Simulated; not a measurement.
**CHOSi+ (triplet): one geometry, many settings**

Aim: run CHOSi+ (triplet) at one geometry under a spread of methods and options, and see what each costs and gives.

The runs use an electronic-structure code, Gaussian basis; the settings change from run to run.

25 further runs of the same task are left out: 13 that didn't finish, 12 set aside as unsound or not needed.

### Step 1. The system

The geometry is a PBE0/def2-TZVP stationary point (not a proven minimum) of the parent state, kept for this charge and spin.

4 atoms, charge 1, spin multiplicity 3.

Atoms are counted from 1 here; the program's logs count them from 0.

Bond lengths: O1–C2 1.195 Å, C2–Si3 1.957 Å, C2–H4 1.107 Å. Angles: O1–C2–Si3 126.3°, O1–C2–H4 123.6°, Si3–C2–H4 110.1°.

Coordinates:

```xyz
4
charge 1, multiplicity 3
O     0.0000   -0.3136    1.5981
C     0.0000    0.4367    0.6681
Si    0.0000   -0.0634   -1.2237
H     0.0000    1.5394    0.7694
```

### Step 2. MP2 on ROHF/cc-pVDZ

Input file in.yaml:

```yaml
crystal:
  periodic: [false, false, false]
  atoms:
    - {symbol: O, position_ang: [0.000000, -0.313583, 1.598105]}
    - {symbol: C, position_ang: [0.000000, 0.436706, 0.668068]}
    - {symbol: Si, position_ang: [0.000000, -0.063363, -1.223700]}
    - {symbol: H, position_ang: [0.000000, 1.539364, 0.769440]}
basis:
  gaussian: {orbitals: cc-pVDZ}
total_charge: 1
magnetization: {spin_polarized: false, initial_magnetization: 2}
correlation: {method: mp2, electrons: outside_noble_gas}
scf: {lower_state_search: off}
```

On the command line:

```console
$ dft run in.yaml --threads 1 --pin off --events-out ev --progress --plain --max-ram 2393MiB
```

Output:

```text
Functional definition: HF
  name "HF"
  cite "Fock, Z. Phys. 61, 126 (1930) doi:10.1007/BF01340294"
  parent pbe
  exchange = exact_x
  correlation = 0
these checks for a lower state are left out or cut short: stability, starts, cluster_reference, orbital_swaps, neighbouring_geometries, increment
488 factors; integrals over basis functions are off by at most 1.3e-3 eV
mean field evaluation 1: about -10921.3332 eV, gradient 6.0e1 eV
mean field evaluation 2: about -10921.4609 eV, gradient 6.0e1 eV
mean field evaluation 4: about -10934.1270 eV, gradient 8.8e0 eV
mean field evaluation 8: about -10934.8814 eV, gradient 1.7e0 eV
mean field evaluation 16: about -10934.9739 eV, gradient 1.5e-3 eV
mean field -10934.97389576 eV, -401.8528786778 hartree, gradient 2.0e-6 eV, S^2 2.000000; 0 other end points of the search recorded, 0 dependent functions left out
7 core orbitals not correlated: weight in the atoms' cores, before any rotation towards them, 1.000 or more for the frozen orbitals, at most 0.000 for the correlated occupied ones
reference -10934.97389576 eV, -401.8528786778 hartree; 8, 6 occupied and 36, 38 virtual orbitals, 488 factors
second order -9.18398710 eV of doubles, -0.18460358 eV of singles
Total energy: -10944.34248645 eV, -402.1971680351 hartree
Checks for a lower state left out: stability, starts, cluster_reference, orbital_swaps, neighbouring_geometries, increment
```

Run time: 0.33 s. Hardware: 1 thread of Arm Neoverse V1, shared host.

### Step 3. HF/def2-SVP

Input file in.yaml:

```yaml
crystal:
  periodic: [false, false, false]
  atoms:
    - {symbol: O, position_ang: [0.000000, -0.313583, 1.598105]}
    - {symbol: C, position_ang: [0.000000, 0.436706, 0.668068]}
    - {symbol: Si, position_ang: [0.000000, -0.063363, -1.223700]}
    - {symbol: H, position_ang: [0.000000, 1.539364, 0.769440]}
basis:
  gaussian: {orbitals: def2-SVP}
total_charge: 1
magnetization: {spin_polarized: true, initial_magnetization: 2}
hamiltonian: {xc: hf}
output: {forces: true, orbitals: {seedname: orbitals}}
```

Launched as before.

Output, cut to the lines that bear on the results:

```text
Functional definition: HF
  name "HF"
  cite "Fock, Z. Phys. 61, 126 (1930) doi:10.1007/BF01340294"
  parent pbe
[...]
492 factors; integrals over basis functions are off by at most 1.0e-3 eV
[...]
mean field -10929.95972036 eV, -401.6686111304 hartree, gradient 2.1e-5 eV, S^2 2.055544; 6 other end points of the search recorded, 0 dependent functions left out
[...]
reference -10929.95972036 eV, -401.6686111304 hartree; 15, 13 occupied and 36, 38 virtual orbitals, 492 factors
Total energy: -10929.95972036 eV, -401.6686111304 hartree
Atom 0 at     0.000000    -0.313583     1.598105 Å, force    -0.000000     0.536362    -0.149295 eV/Å
Atom 1 at     0.000000     0.436706     0.668068 Å, force     0.000000    -0.274582    -0.166060 eV/Å
Atom 2 at     0.000000    -0.063363    -1.223700 Å, force    -0.000000    -0.202097    -0.259162 eV/Å
Atom 3 at     0.000000     1.539364     0.769440 Å, force     0.000000    -0.059684     0.574516 eV/Å
Dipole moment:     0.000000     0.355427    -0.312562 e Å
```

Run time: 2.4 s. Hardware: 1 thread of Arm Neoverse V1, shared host.

From the report: ⟨S²⟩ of the determinant 2.056 (pure triplet: 2.00).

### Step 4. BCCD(T) on UHF/cc-pVDZ

in.yaml: that of step 3 with these lines changed.

```diff
@@ -8,6 +8,6 @@
 basis:
-  gaussian: {orbitals: def2-SVP}
+  gaussian: {orbitals: cc-pVDZ}
 total_charge: 1
 magnetization: {spin_polarized: true, initial_magnetization: 2}
-hamiltonian: {xc: hf}
-output: {forces: true, orbitals: {seedname: orbitals}}
+correlation: {method: bccd_t, electrons: outside_noble_gas}
+scf: {lower_state_search: off}
```

Same command.

Output, cut to the lines that bear on the results:

```text
Functional definition: HF
  name "HF"
  cite "Fock, Z. Phys. 61, 126 (1930) doi:10.1007/BF01340294"
  parent pbe
[...]
488 factors; integrals over basis functions are off by at most 1.3e-3 eV
[...]
mean field -10935.32792818 eV, -401.8658891292 hartree, gradient 2.9e-6 eV, S^2 2.057296; 0 other end points of the search recorded, 0 dependent functions left out
7 core orbitals not correlated: weight in the atoms' cores, before any rotation towards them, 1.000 or more for the frozen orbitals, at most 0.000 for the correlated occupied ones
reference -10935.32792818 eV, -401.8658891292 hartree; 8, 6 occupied and 36, 38 virtual orbitals, 488 factors
second order -8.99716857 eV of doubles, -0.00000000 eV of singles
cycle   1  -9.51598708 eV  change   -5.2e-1 eV  update   1.2e-1
[...]
cycle  16  -10.11990151 eV  change   -2.0e-6 eV  update   1.2e-5
perturbative correction -0.46600714 eV, -0.0171254466 hartree
Total energy: -10945.91383683 eV, -402.2549140967 hartree
Checks for a lower state left out: stability, starts, cluster_reference, orbital_swaps, neighbouring_geometries, increment
```

It took 2.1 s on 1 thread of Arm Neoverse V1, shared host.

From the report: ⟨S²⟩ of the determinant 2.057 (pure triplet: 2.00); correlation -10.5859 eV; largest double amplitude 0.08.

### Step 5. MRCISD+Q(relaxed)(4,4)/6-31G

Input file in.yaml:

```yaml
crystal:
  periodic: [false, false, false]
  atoms:
    - {symbol: O, position_ang: [0.000000, -0.313583, 1.598105]}
    - {symbol: C, position_ang: [0.000000, 0.436706, 0.668068]}
    - {symbol: Si, position_ang: [0.000000, -0.063363, -1.223700]}
    - {symbol: H, position_ang: [0.000000, 1.539364, 0.769440]}
basis:
  gaussian: {orbitals: 6-31G}
total_charge: 1
magnetization: {spin_polarized: false, initial_magnetization: 2}
correlation: {method: fic_mrcisd_q_relaxed, electrons: outside_noble_gas, active_space: {window: {electrons: 4, orbitals: 4}, states: [{multiplicity: 3, weights: [1, 1, 1, 1]}], root: 1}}
```

Launched as before.

Output:

```text
Functional definition: HF
  name "HF"
  cite "Fock, Z. Phys. 61, 126 (1930) doi:10.1007/BF01340294"
  parent pbe
  exchange = exact_x
  correlation = 0
677 factors; integrals over basis functions are off by at most 1.6e-7 eV
mean field evaluation 1: about -10919.2034 eV, gradient 5.9e1 eV
mean field evaluation 2: about -10919.2246 eV, gradient 5.9e1 eV
mean field evaluation 4: about -10931.4782 eV, gradient 7.7e0 eV
mean field evaluation 8: about -10932.2556 eV, gradient 1.7e0 eV
mean field evaluation 16: about -10932.3094 eV, gradient 4.6e-5 eV
mean field evaluation 32: about -10928.0529 eV, gradient 1.3e1 eV
mean field evaluation 64: about -10931.7344 eV, gradient 2.5e-6 eV
mean field evaluation 96: about -10932.3085 eV, gradient 1.6e-1 eV
mean field evaluation 128: about -10923.5329 eV, gradient 6.9e0 eV
mean field evaluation 160: about -10932.2793 eV, gradient 6.1e-1 eV
mean field -10932.30938949 eV, -401.7549598782 hartree, gradient 2.8e-6 eV, S^2 2.000000; 12 other end points of the search recorded, 0 dependent functions left out
reference -10932.30938949 eV, -401.7549598782 hartree; 15, 13 occupied and 18, 20 virtual orbitals, 677 factors
state -10932.53523936 eV, -401.7632597079 hartree
state -10931.82566667 eV, -401.7371833926 hartree
state -10930.88241397 eV, -401.7025194953 hartree
state -10928.04988271 eV, -401.5984258915 hartree
contracted CI cycle   1: correlation 0.00000000 eV, 0.0000000000 hartree, residual 2.13e1 eV
contracted CI cycle   2: correlation -5.50206124 eV, -0.2021970212 hartree, residual 4.49e0 eV
contracted CI cycle   3: correlation -5.95407995 eV, -0.2188084024 hartree, residual 2.06e0 eV
contracted CI cycle   4: correlation -6.04420176 eV, -0.2221203179 hartree, residual 1.02e0 eV
contracted CI cycle   5: correlation -6.06758078 eV, -0.2229794810 hartree, residual 4.43e-1 eV
contracted CI cycle   6: correlation -6.07204852 eV, -0.2231436674 hartree, residual 1.71e-1 eV
contracted CI cycle   7: correlation -6.07263682 eV, -0.2231652870 hartree, residual 8.63e-2 eV
contracted CI cycle   8: correlation -6.07281565 eV, -0.2231718588 hartree, residual 3.67e-2 eV
contracted CI cycle   9: correlation -6.07284757 eV, -0.2231730321 hartree, residual 1.55e-2 eV
contracted CI cycle  10: correlation -6.07285308 eV, -0.2231732345 hartree, residual 6.88e-3 eV
contracted CI cycle  11: correlation -6.07285411 eV, -0.2231732724 hartree, residual 3.03e-3 eV
contracted CI cycle  12: correlation -6.07285432 eV, -0.2231732799 hartree, residual 1.12e-3 eV
contracted CI cycle  13: correlation -6.07285434 eV, -0.2231732808 hartree, residual 3.58e-4 eV
state -10932.53523936 eV, -401.7632597079 hartree; corrected -10939.40730028 eV, -402.0158032886 hartree
contracted CI cycle   1: correlation 0.00000000 eV, 0.0000000000 hartree, residual 2.15e1 eV
contracted CI cycle   2: correlation -5.59521046 eV, -0.2056201918 hartree, residual 4.66e0 eV
contracted CI cycle   3: correlation -6.09212672 eV, -0.2238815277 hartree, residual 2.14e0 eV
contracted CI cycle   4: correlation -6.20042804 eV, -0.2278615275 hartree, residual 1.07e0 eV
contracted CI cycle   5: correlation -6.22694348 eV, -0.2288359521 hartree, residual 4.67e-1 eV
contracted CI cycle   6: correlation -6.23169363 eV, -0.2290105170 hartree, residual 1.48e-1 eV
contracted CI cycle   7: correlation -6.23218509 eV, -0.2290285777 hartree, residual 5.50e-2 eV
contracted CI cycle   8: correlation -6.23225157 eV, -0.2290310208 hartree, residual 1.98e-2 eV
contracted CI cycle   9: correlation -6.23226005 eV, -0.2290313326 hartree, residual 7.23e-3 eV
contracted CI cycle  10: correlation -6.23226119 eV, -0.2290313743 hartree, residual 2.95e-3 eV
contracted CI cycle  11: correlation -6.23226138 eV, -0.2290313814 hartree, residual 1.31e-3 eV
contracted CI cycle  12: correlation -6.23226142 eV, -0.2290313827 hartree, residual 4.68e-4 eV
state -10931.82566667 eV, -401.7371833926 hartree; corrected -10938.93671668 eV, -401.9985096604 hartree
contracted CI cycle   1: correlation 0.00000000 eV, 0.0000000000 hartree, residual 2.12e1 eV
contracted CI cycle   2: correlation -5.37783103 eV, -0.1976316451 hartree, residual 4.40e0 eV
contracted CI cycle   3: correlation -5.78852426 eV, -0.2127243431 hartree, residual 2.00e0 eV
contracted CI cycle   4: correlation -5.87015412 eV, -0.2157241850 hartree, residual 1.12e0 eV
contracted CI cycle   5: correlation -5.89782385 eV, -0.2167410287 hartree, residual 5.27e-1 eV
contracted CI cycle   6: correlation -5.90376548 eV, -0.2169593798 hartree, residual 2.68e-1 eV
contracted CI cycle   7: correlation -5.90508998 eV, -0.2170080542 hartree, residual 1.06e-1 eV
contracted CI cycle   8: correlation -5.90536066 eV, -0.2170180014 hartree, residual 4.74e-2 eV
contracted CI cycle   9: correlation -5.90541629 eV, -0.2170200460 hartree, residual 2.12e-2 eV
contracted CI cycle  10: correlation -5.90542971 eV, -0.2170205390 hartree, residual 1.44e-2 eV
contracted CI cycle  11: correlation -5.90543421 eV, -0.2170207042 hartree, residual 7.69e-3 eV
contracted CI cycle  12: correlation -5.90543585 eV, -0.2170207646 hartree, residual 3.98e-3 eV
contracted CI cycle  13: correlation -5.90543620 eV, -0.2170207774 hartree, residual 1.69e-3 eV
contracted CI cycle  14: correlation -5.90543626 eV, -0.2170207796 hartree, residual 8.58e-4 eV
state -10930.88241397 eV, -401.7025194953 hartree; corrected -10937.53628368 eV, -401.9470446967 hartree
contracted CI cycle   1: correlation 0.00000000 eV, 0.0000000000 hartree, residual 2.10e1 eV
contracted CI cycle   2: correlation -5.57092023 eV, -0.2047275424 hartree, residual 4.22e0 eV
contracted CI cycle   3: correlation -5.98616065 eV, -0.2199873464 hartree, residual 1.69e0 eV
contracted CI cycle   4: correlation -6.05512833 eV, -0.2225218617 hartree, residual 6.88e-1 eV
contracted CI cycle   5: correlation -6.06553965 eV, -0.2229044708 hartree, residual 3.83e-1 eV
contracted CI cycle   6: correlation -6.06876707 eV, -0.2230230764 hartree, residual 1.56e-1 eV
contracted CI cycle   7: correlation -6.06935781 eV, -0.2230447855 hartree, residual 7.25e-2 eV
contracted CI cycle   8: correlation -6.06948325 eV, -0.2230493953 hartree, residual 3.56e-2 eV
contracted CI cycle   9: correlation -6.06952229 eV, -0.2230508300 hartree, residual 2.16e-2 eV
contracted CI cycle  10: correlation -6.06953907 eV, -0.2230514469 hartree, residual 1.45e-2 eV
contracted CI cycle  11: correlation -6.06955082 eV, -0.2230518784 hartree, residual 1.45e-2 eV
contracted CI cycle  12: correlation -6.06956065 eV, -0.2230522399 hartree, residual 1.21e-2 eV
contracted CI cycle  13: correlation -6.06956530 eV, -0.2230524108 hartree, residual 6.35e-3 eV
contracted CI cycle  14: correlation -6.06956630 eV, -0.2230524472 hartree, residual 3.09e-3 eV
contracted CI cycle  15: correlation -6.06956649 eV, -0.2230524542 hartree, residual 1.41e-3 eV
contracted CI cycle  16: correlation -6.06956653 eV, -0.2230524560 hartree, residual 5.79e-4 eV
state -10928.04988271 eV, -401.5984258915 hartree; corrected -10935.07128956 eV, -401.8564578339 hartree
Total energy: -10938.93671668 eV, -401.9985096604 hartree
```

Wall time 3 s (1 thread of Arm Neoverse V1, shared host).

From the report: 18 determinants; active occupations (of the averaged states) 1.56, 0.97, 0.92, 0.55.

(Continued in part 2 of 2.)
